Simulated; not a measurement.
**NH3O (triplet): trial inputs and their diagnosis at distance N1–H4 along a hydrogen transfer = 1.333 Å**

2 inputs are run for NH3O (triplet) as typed; the log has to tell whether the result can be used and what must change.

Program: an electronic-structure code, Gaussian basis. Level of theory: the settings change from run to run. These are calculated values, not measurements.

## Step 1: The system

The geometry derives from fragments relaxed apart (PBE0/def2-TZVP) and kept rigid, so it is no stationary point. A hydrogen atom is moved between rigid fragments.

5 atoms, charge 0, spin multiplicity 3.

Atoms are counted from 1 here; the program's logs count them from 0.

Bond lengths: N1–H2 1.012 Å, N1–H3 1.012 Å, H4–O5 1.230 Å. Angles: H2–N1–H3 107.1°.

## Step 2: Attempt 1

in.yaml

```yaml
crystal:
  periodic: [false, false, false]
  atoms:
    - {symbol: N, position_ang: [-1.264029, -0.017258, -0.026862]}
    - {symbol: H, position_ang: [-1.561308, 0.950575, -0.026861]}
    - {symbol: H, position_ang: [-1.561308, -0.419557, 0.853398]}
    - {symbol: H, position_ang: [0.068971, -0.017258, -0.026862]}
    - {symbol: O, position_ang: [1.298971, -0.017257, -0.026862]}
basis:
  gaussian: {orbitals: cc-pVDZ}
magnetization: {spin_polarized: false, initial_magnetization: 3}
hamiltonian: {pseudopotentials: {relativity: none}}
correlation: {method: ccsd, electrons: outside_noble_gas}
scf: {omitted_lower_state_checks: [cluster_reference]}
output: {forces: true}
```

The run is started by

```sh
$ dft run in.yaml --threads 1 --pin off --events-out ev --progress --plain --max-ram 2393MiB
```

Output:

```text
Error: a molecule whose nuclei and cores have a total charge of 18 cannot have a net charge of 0 together with 3 unpaired electrons
```

Wall time 0.03 s (1 thread of Intel Xeon Platinum 8488C, shared host).

**Diagnosis.** The run was refused. The number of unpaired electrons doesn't fit the electron count. Fix: make charge and initial_magnetization agree.

## Step 3: Attempt 2

in.yaml

```yaml
crystal:
  periodic: [false, false, false]
  atoms:
    - {symbol: N, position_ang: [-1.264029, -0.017258, -0.026862]}
    - {symbol: H, position_ang: [-1.561308, 0.950575, -0.026861]}
    - {symbol: H, position_ang: [-1.561308, -0.419557, 0.853398]}
    - {symbol: H, position_ang: [0.068971, -0.017258, -0.026862]}
    - {symbol: O, position_ang: [1.298971, -0.017257, -0.026862]}
basis:
  gaussian: {orbitals: 6-31G}
magnetization: {spin_polarized: true, initial_magnetization: 6}
hamiltonian: {xc: hf}
output: {orbitals: {seedname: orbitals}}
```

Launched as before.

Output, cut to the lines that bear on the results:

```text
Functional definition: HF
  name "HF"
  cite "Fock, Z. Phys. 61, 126 (1930) doi:10.1007/BF01340294"
  parent pbe
[...]
303 factors; integrals over basis functions are off by at most 2.7e-4 eV
[...]
mean field -3544.17789958 eV, -130.2461354793 hartree, gradient 6.0e-6 eV, S^2 12.010374; 8 other end points of the search recorded, 0 dependent functions left out
reference -3544.17789958 eV, -130.2461354793 hartree; 12, 6 occupied and 12, 18 virtual orbitals, 303 factors
Total energy: -3544.17789958 eV, -130.2461354793 hartree
```

It took 0.69 s on 1 thread of Intel Xeon Platinum 8488C, shared host.

What is wrong: The run converged, which proves nothing about the input. Far too many unpaired electrons are asked for. Its energy belongs to the state of multiplicity 7, not to the triplet that was meant. Fix: set initial_magnetization to that of the wanted state.

## Step 4: How the runs ended

```tsv
attempt	level	ended	cause	time
1	CCSD on ROHF/cc-pVDZ	refused	the number of unpaired electrons doesn't fit the electron count	0.03 s
2	HF/6-31G	converged	far too many unpaired electrons are asked for	0.69 s
```

1 refused, 1 converged. The input that converges on a wrong geometry or spin is the dangerous one: no error points at it, so geometry and ⟨S²⟩ have to be checked.
